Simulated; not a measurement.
**Energy ranking of Rb2H6Pt structures**

All numbers below come from an electronic-structure code, DFT PBE, scalar-relativistic, plane waves, PAW. Settings: cutoff 420 eV, Γ-centred meshes no coarser than 0.19 Å⁻¹ for metals and 0.3 Å⁻¹ for insulators (2π included), Gaussian smearing.

These are static lattice energies at zero pressure. The comparison covers the computed candidates alone. For metals, differences of a few meV/atom aren't resolved. Spin–orbit coupling is left out. No run is spin-polarised.

```
#                                started from      space group  atoms  V (Å³/atom)  ΔE (meV/atom)  gap on mesh (eV)
1                               database cell  Fm-3m (No. 225)      9         17.8              0              4.09
2             sites of a reported K2ReF6 cell  P-3m1 (No. 164)      9         17.7             46              3.91
3   sites of a reported CaSb2O6 cell, changed  P-31m (No. 162)      9         16.8            138              3.78
4  sites of a reported Sc6FeSb2 cell, changed  P-62m (No. 189)      9         14.0            599              0.00
```

The lowest structure: Space group Fm-3m (No. 225), cubic, a = 8.614 Å. Rb has 12 H at 3.09 Å; around H lie 1 Pt at 1.65 Å; Pt is coordinated by 6 H at 1.65 Å. Its energy against the elements is -0.396 eV/atom. Energies over the elements count from the lowest elemental structures computed at the same level (H₂ as a molecule), with no empirical corrections.

Space group Fm-3m (No. 225). a = 8.614 Å, b = 8.614 Å, c = 8.614 Å, α = 90.00°, β = 90.00°, γ = 90.00°
```csv
atom,site,symmetry,x,y,z
Rb,8c,-43m,0.2500,0.7500,0.7500
H,24e,4m.m,0.5000,0.0000,0.6918
Pt,4a,m-3m,0.0000,0.0000,0.0000
```

The second: Space group P-3m1 (No. 164), trigonal, a = 5.809 Å, c = 5.465 Å. Rb has 9 H at 2.95–3.08 Å (next Pt at 3.63 Å); around H lie 1 Pt at 1.65 Å; Pt is coordinated by 6 H at 1.65 Å.

Which structure would take over first under pressure, if all were incompressible?

Number 3, P-31m (No. 162), has the least ΔE/ΔV: 138 meV/atom over 17.75 − 16.80 Å³/atom, about 23 GPa. This crude estimate ignores compression.

Timing: 13 of the runs behind this took 4.1 to 99 s of wall time each (median 17 s), on 1 to 4 threads of Arm Neoverse V1 (where recorded). Among them: PBE relaxation (2 atoms), 9.1 s on one thread; PBE cell relaxation (9 runs), 11 to 99 s each on 1 to 4 threads. Launch command of the longest: `dft run input.yaml --threads 1 --pin off --max-ram 2560MiB --backend cpu --events-out ev --progress --plain --runs-dir out`. The times give a sense of scale, and aren't a controlled comparison. Some hosts were shared, and the program was a development build.
